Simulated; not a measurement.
# BF− (doublet): one geometry, many settings, part 2 of 2

Gaussian basis; the settings change from run to run.

## (7) NEVPT2(3,2)/def2-mTZVP

Contents of in.yaml:

```yaml
crystal:
  periodic: [false, false, false]
  atoms:
    - {symbol: B, position_ang: [0.000000, 0.000000, 0.000000]}
    - {symbol: F, position_ang: [0.000000, 0.000000, 1.402700]}
basis:
  gaussian: {orbitals: def2-mTZVP}
total_charge: -1
magnetization: {spin_polarized: false, initial_magnetization: 1}
correlation: {method: sc_nevpt2, electrons: valence, active_space: {window: {electrons: 3, orbitals: 2}}}
```

The run is started by

```sh
dft run in.yaml --threads 1 --pin off --events-out ev --progress --plain --max-ram 2393MiB
```

Standard output:

```text
Functional definition: HF
  name "HF"
  cite "Fock, Z. Phys. 61, 126 (1930) doi:10.1007/BF01340294"
  parent pbe
  exchange = exact_x
  correlation = 0
323 factors; integrals over basis functions are off by at most 8.4e-4 eV
mean field evaluation 1: about -3373.6741 eV, gradient 3.9e1 eV
mean field evaluation 2: about -3373.6771 eV, gradient 3.9e1 eV
mean field evaluation 4: about -3376.7149 eV, gradient 3.0e0 eV
mean field evaluation 8: about -3376.7795 eV, gradient 1.0e-1 eV
mean field evaluation 16: about -3376.7757 eV, gradient 1.2e0 eV
mean field evaluation 32: about -3376.7797 eV, gradient 3.8e-6 eV
mean field -3376.77965987 eV, -124.0943636368 hartree, gradient 3.8e-6 eV, S^2 0.750000; 3 other end points of the search recorded, 0 dependent functions left out
reference -3376.77965987 eV, -124.0943636368 hartree; 8, 7 occupied and 30, 31 virtual orbitals, 323 factors
state -3376.77965987 eV, -124.0943636368 hartree
state -3376.77965987 eV, -124.0943636368 hartree; corrected -3383.85501774 eV, -124.3543782425 hartree
WARN: 1 active orbitals are nearly empty or full. The corrections depend on them more than the energy does, and are more stable in an active space without them
Total energy: -3383.85501774 eV, -124.3543782425 hartree
```

Run time: 0.58 s. Hardware: 1 thread of Arm Neoverse V2, shared host.

From the report: 1 determinant; active occupations 2.00, 1.00. The report marks this result as in doubt.

## (8) CCSD on UHF/6-31G

Contents of in.yaml:

```yaml
crystal:
  periodic: [false, false, false]
  atoms:
    - {symbol: B, position_ang: [0.000000, 0.000000, 0.000000]}
    - {symbol: F, position_ang: [0.000000, 0.000000, 1.402700]}
basis:
  gaussian: {orbitals: 6-31G, point_charges: [{charge: 1.00, position_ang: [4.959, 0.922, -0.810]}]}
total_charge: -1
magnetization: {spin_polarized: true, initial_magnetization: 1}
hamiltonian: {pseudopotentials: {relativity: none}}
correlation: {method: ccsd, electrons: all, diis_vectors: 1}
scf: {lower_state_search: light}
output: {forces: true}
```

The command is unchanged.

Standard output:

```text
Functional definition: HF
  name "HF"
  cite "Fock, Z. Phys. 61, 126 (1930) doi:10.1007/BF01340294"
  parent pbe
  exchange = exact_x
  correlation = 0
201 factors; integrals over basis functions are off by at most 1.5e-4 eV
mean field evaluation 1: about -3373.7696 eV, gradient 2.7e1 eV
mean field evaluation 2: about -3373.7858 eV, gradient 2.7e1 eV
mean field evaluation 4: about -3376.4716 eV, gradient 2.0e0 eV
mean field evaluation 8: about -3376.5330 eV, gradient 1.4e-3 eV
mean field evaluation 16: about -3376.4639 eV, gradient 2.0e0 eV
mean field evaluation 32: about -3376.5328 eV, gradient 4.1e-2 eV
mean field evaluation 64: about -3376.4244 eV, gradient 2.1e-2 eV
mean field evaluation 96: about -3370.4656 eV, gradient 2.6e1 eV
mean field evaluation 128: about -3371.3291 eV, gradient 2.2e-3 eV
mean field -3376.53300043 eV, -124.0852990697 hartree, gradient 2.7e-6 eV, S^2 0.757396; 8 other end points of the search recorded, 0 dependent functions left out
determinant -3376.53300043 eV, -124.0852990697 hartree, with singles and doubles -3381.19827923 eV, -124.2567449031 hartree
determinant -3376.42444314 eV, -124.0813096627 hartree, with singles and doubles -3381.09134834 eV, -124.2528152653 hartree
determinant -3376.53300043 eV, -124.0852990697 hartree, with singles and doubles -3381.19859590 eV, -124.2567565405 hartree
determinant -3376.42444314 eV, -124.0813096627 hartree, with singles and doubles -3381.09291278 eV, -124.2528727576 hartree
reference -3376.53300043 eV, -124.0852990697 hartree; 8, 7 occupied and 10, 11 virtual orbitals, 201 factors
second order -4.38518078 eV of doubles, -0.00000000 eV of singles
cycle   1  -4.66559175 eV  change    3.7e-6 eV  update   3.1e-6
cycle   2  -4.66558637 eV  change    5.4e-6 eV  update   2.0e-6
cycle   3  -4.66558741 eV  change   -1.0e-6 eV  update   8.1e-7
cycle   4  -4.66558704 eV  change    3.7e-7 eV  update   3.5e-7
cycle   5  -4.66558749 eV  change   -4.6e-7 eV  update   2.0e-7
cycle   6  -4.66558747 eV  change    2.2e-8 eV  update   1.4e-7
cycle   7  -4.66558756 eV  change   -9.2e-8 eV  update   8.4e-8
cycle   8  -4.66558750 eV  change    6.6e-8 eV  update   4.8e-8
the calculation of the forces begins
Total energy: -3381.19858793 eV, -124.2567562478 hartree
Atom 0 at     0.000000     0.000000     0.000000 Å, force     0.567498     0.105512    -2.249352 eV/Å
Atom 1 at     0.000000     0.000000     1.402700 Å, force     0.000217     0.000040     2.156560 eV/Å
Dipole moment:    -0.096730    -0.017985     0.802692 e Å
```

It took 0.72 s on 1 thread of Arm Neoverse V2, shared host.

From the report: ⟨S²⟩ of the determinant 0.757 (pure doublet: 0.75); correlation -4.6656 eV; T1 0.014; largest double amplitude 0.13.

## (9) NEVPT4(SD)(3,4)/cc-pVDZ

Contents of in.yaml:

```yaml
crystal:
  periodic: [false, false, false]
  atoms:
    - {symbol: B, position_ang: [0.000000, 0.000000, 0.000000]}
    - {symbol: F, position_ang: [0.000000, 0.000000, 1.402700]}
basis:
  gaussian: {orbitals: cc-pVDZ}
total_charge: -1
magnetization: {spin_polarized: false, initial_magnetization: 1}
correlation: {method: fic_nevpt4_sd, electrons: outside_noble_gas, active_space: {window: {electrons: 3, orbitals: 4}}}
```

Same command.

Standard output:

```text
Functional definition: HF
  name "HF"
  cite "Fock, Z. Phys. 61, 126 (1930) doi:10.1007/BF01340294"
  parent pbe
  exchange = exact_x
  correlation = 0
262 factors; integrals over basis functions are off by at most 6.4e-4 eV
mean field evaluation 1: about -3372.5683 eV, gradient 3.6e1 eV
mean field evaluation 2: about -3372.5703 eV, gradient 3.6e1 eV
mean field evaluation 4: about -3375.0152 eV, gradient 1.8e0 eV
mean field evaluation 8: about -3375.0390 eV, gradient 1.3e-1 eV
mean field evaluation 16: about -3375.0382 eV, gradient 4.4e-1 eV
mean field -3375.03919634 eV, -124.0304027816 hartree, gradient 2.1e-6 eV, S^2 0.750000; 2 other end points of the search recorded, 0 dependent functions left out
reference -3375.03919634 eV, -124.0304027816 hartree; 8, 7 occupied and 20, 21 virtual orbitals, 262 factors
state -3375.76346953 eV, -124.0570193306 hartree
state -3375.76346953 eV, -124.0570193306 hartree; corrected -3382.44916074 eV, -124.3027139509 hartree
Total energy: -3382.44916074 eV, -124.3027139509 hartree
```

Run time: 0.57 s. Hardware: 1 thread of Arm Neoverse V2, shared host.

From the report: 6 determinants; active occupations 1.93, 1.00, 0.06, 0.02.

## (10) BCCD(T) on ROHF/aug-cc-pVDZ

Contents of in.yaml:

```yaml
crystal:
  periodic: [false, false, false]
  atoms:
    - {symbol: B, position_ang: [0.000000, 0.000000, 0.000000]}
    - {symbol: F, position_ang: [0.000000, 0.000000, 1.402700]}
basis:
  gaussian: {orbitals: aug-cc-pVDZ}
total_charge: -1
magnetization: {spin_polarized: false, initial_magnetization: 1}
correlation: {method: bccd_t, electrons: all}
scf: {lower_state_search: light}
```

Same command.

Standard output:

```text
Functional definition: HF
  name "HF"
  cite "Fock, Z. Phys. 61, 126 (1930) doi:10.1007/BF01340294"
  parent pbe
  exchange = exact_x
  correlation = 0
439 factors; integrals over basis functions are off by at most 1.2e-3 eV
mean field evaluation 1: about -3372.6656 eV, gradient 4.0e1 eV
mean field evaluation 2: about -3372.6666 eV, gradient 4.0e1 eV
mean field evaluation 4: about -3376.0555 eV, gradient 2.4e0 eV
mean field evaluation 8: about -3376.1016 eV, gradient 2.6e-1 eV
mean field evaluation 16: about -3372.6654 eV, gradient 4.0e1 eV
mean field evaluation 32: about -3371.7771 eV, gradient 1.4e-6 eV
mean field evaluation 64: about -3375.4800 eV, gradient 1.9e-6 eV
mean field evaluation 96: about -3376.1014 eV, gradient 5.2e-1 eV
mean field evaluation 128: about -3375.2482 eV, gradient 5.1e-1 eV
mean field evaluation 160: about -3371.3096 eV, gradient 5.9e0 eV
mean field evaluation 192: about -3375.4800 eV, gradient 7.0e-3 eV
mean field evaluation 224: about -3350.9034 eV, gradient 1.9e1 eV
mean field evaluation 256: about -3375.4703 eV, gradient 1.9e-1 eV
mean field evaluation 288: about -3374.9835 eV, gradient 5.7e0 eV
mean field evaluation 320: about -3367.1446 eV, gradient 1.0e1 eV
mean field evaluation 352: about -3364.1622 eV, gradient 6.9e-3 eV
mean field evaluation 384: about -3376.1055 eV, gradient 2.3e-3 eV
mean field evaluation 416: about -3371.7669 eV, gradient 1.6e0 eV
mean field -3376.10549946 eV, -124.0695886988 hartree, gradient 1.1e-6 eV, S^2 0.750000; 18 other end points of the search recorded, 0 dependent functions left out
mean field evaluation 448: about -3375.1584 eV, gradient 4.9e0 eV
mean field evaluation 480: about -3376.1460 eV, gradient 1.0e-1 eV
mean field evaluation 512: about -3375.8629 eV, gradient 2.5e0 eV
determinant -3376.10549946 eV, -124.0695886988 hartree, with singles and doubles -3384.27552813 eV, -124.3698317143 hartree
determinant -3375.47996088 eV, -124.0466005799 hartree, with singles and doubles -3383.54130147 eV, -124.3428493823 hartree
determinant -3375.14284194 eV, -124.0342116873 hartree, with singles and doubles -3383.21039354 eV, -124.3306887403 hartree
determinant -3371.77714443 eV, -123.9105245853 hartree, with singles and doubles -3380.37574011 eV, -124.2265171481 hartree
determinant -3365.79253206 eV, -123.6905941369 hartree, with singles and doubles -3374.22533469 eV, -124.0004939179 hartree
reference -3376.10549946 eV, -124.0695886988 hartree; 8, 7 occupied and 38, 39 virtual orbitals, 439 factors
second order -7.72866544 eV of doubles, -0.01973696 eV of singles
cycle   1  -8.12529207 eV  change   -2.0e-1 eV  update   2.9e-2
cycle   2  -8.14006341 eV  change   -1.5e-2 eV  update   1.0e-2
cycle   3  -8.14048015 eV  change   -4.2e-4 eV  update   6.6e-3
cycle   4  -8.13915113 eV  change    1.3e-3 eV  update   4.2e-3
cycle   5  -8.14160279 eV  change   -2.5e-3 eV  update   2.6e-3
cycle   6  -8.14039570 eV  change    1.2e-3 eV  update   1.1e-3
cycle   7  -8.14027422 eV  change    1.2e-4 eV  update   3.5e-4
cycle   8  -8.14004128 eV  change    2.3e-4 eV  update   1.4e-4
cycle   9  -8.14008042 eV  change   -3.9e-5 eV  update   6.2e-5
cycle  10  -8.14003780 eV  change    4.3e-5 eV  update   2.8e-5
cycle  11  -8.14006023 eV  change   -2.2e-5 eV  update   1.3e-5
cycle  12  -8.14005914 eV  change    1.1e-6 eV  update   5.3e-6
perturbative correction -0.28859547 eV, -0.0106056879 hartree
Total energy: -3384.53415407 eV, -124.3793360424 hartree
```

Run time: 5.5 s. Hardware: 1 thread of Arm Neoverse V2, shared host.

From the report: correlation -8.4287 eV; largest double amplitude 0.11.

## (11) The runs in one table

 † marks a result that the program doubts.

| level | correlated | functions | energy (eV) | time |
| --- | --- | --- | --- | --- |
| CASSCF(11,6)/def2-SVP |  | 28 | -3372.2431 | 0.24 s |
| CASSCF(3,8)/6-31G* (excited root 2 of an average) |  | 30 | -3370.7322 | 1.4 s |
| CCSD/6-31G* (on PBE0 orbitals) | all | 30 | -3381.1533 | 1.7 s |
| CASSCF(3,6)/cc-pVDZ (mean of several states) |  | 28 | -3375.1945 | 0.6 s |
| CASCI(5,5)/6-31G* (excited root 1 of an average) |  | 30 | -3374.3034 | 0.09 s |
| NEVPT2(3,2)/def2-mTZVP † | valence | 38 | -3383.8550 | 0.58 s |
| CCSD on UHF/6-31G (beside a point charge) | all | 18 | -3381.1986 | 0.72 s |
| NEVPT4(SD)(3,4)/cc-pVDZ | outside noble gas | 28 | -3382.4492 | 0.57 s |
| BCCD(T) on ROHF/aug-cc-pVDZ | all | 46 | -3384.5342 | 5.5 s |

## (12) What came out

The summary covers parts 1 to 2.

| quantity | value |
| --- | --- |
| runs | 9 |
| quickest | CASCI(5,5)/6-31G* (excited root 1 of an average), 0.09 s |
| slowest | BCCD(T) on ROHF/aug-cc-pVDZ, 5.5 s |

What this shows: Total energies in different bases, with other cores or another treatment of relativity can't be set against each other. BCCD(T) on ROHF/aug-cc-pVDZ took 61 times as long as CASCI(5,5)/6-31G* (excited root 1 of an average); the jobs differ in more than the method.
